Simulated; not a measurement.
According to PBEsol in a plane-wave PAW code, Os in the hcp (Mg type) structure (P6_3/mmc) relaxes to a = 2.728 Å, c = 4.309 Å. Os has 12 nearest neighbours from 2.67 Å (anticuboctahedral).

Electronic character: metallic (no gap).

The bulk modulus is 431 GPa. The relaxed-ion elastic constants in GPa are C11 = 792, C12 = 241, C13 = 235, C33 = 887, C44 = 276. The elastic constants imply a Debye temperature near 484 K.

Measured, for comparison: V (Å³/atom) 13.85 [static lattice; 0 K; as given in K. Lejaeghere, V. Van Speybroeck, G. Van Oost et al., Critical reviews in solid state and materials sciences (2013), arXiv:1204.2733] against 13.89; B₀ (GPa) 425 [static lattice; 0 K; as given in Vázquez-Parga, Fernández-Martínez, Viñes, J. Chem. Theory Comput. (2023), doi:10.1021/acs.jctc.3c00612] against 431; C11 (GPa) 763 [0 K or low temperature; 0 K; as given in Zhong-Li Liu, Ya-Dong Wei, Xiao-Dong Xu et al., Computational Materials Science (2023), arXiv:2002.00005] against 792. The calculation is for a static lattice.

The PBEsol relaxation kept the symmetry of its start. The run is not spin-polarised. As this level gives no gap, shear constants depend on the k-mesh and smearing (Fermi–Dirac, 0.1 eV here). Axis ratios of metals converge slowly with the k-mesh, so a and c are less sure than the volume. Scalar-relativistic: spin–orbit coupling is off unless named, which matters more the heavier the elements.

Potentials: the later of the program's two PAW sets.
